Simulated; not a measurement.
With plane-wave PAW r²SCAN, RbBr in the rock salt structure (Fm-3m) relaxes to a = 6.926 Å. Rb has 6 nearest neighbours from 3.46 Å (octahedral); Br has 6 nearest neighbours from 3.46 Å (octahedral). Its formation energy from the elements is -192 kJ/mol of atoms, with no fitted shifts.

It is gapped at this level: 4.89 eV (direct). The valence maximum lies at Γ and the conduction minimum at Γ. HSE06 on the same cell gives 5.44 eV. Gap from r²SCAN with spin–orbit coupling: 4.73 eV. Electrons at the band edge weigh 0.38 mₑ (isotropic).

An equation-of-state fit gives a bulk modulus of 14.0 GPa. Bader charges are Rb +0.85, Br -0.85 e.

Measured, for comparison: gap (eV) 7.20 [temperature not stated; as given in arXiv:cond-mat/9809176] against 4.89 (4.73 with spin–orbit coupling); HSE06 5.44; a (Å) 6.822 [0 K or low temperature; as given in Klaus Doll, Hermann Stoll, Physical review. B, Condensed matter (1998), arXiv:cond-mat/9801031] against 6.926; B₀ (GPa) 16.0 [0 K or low temperature; 4 K; as given in Klaus Doll, Hermann Stoll, Physical review. B, Condensed matter (1998), arXiv:cond-mat/9801031] against 14.0. The calculation is for a static lattice.

The cell was relaxed with r²SCAN under the symmetry of its start. The references are the lowest solids computed at this level, not always the standard phases. Spin–orbit coupling is left out wherever it is not named.

Potentials: the later of the program's two PAW sets.
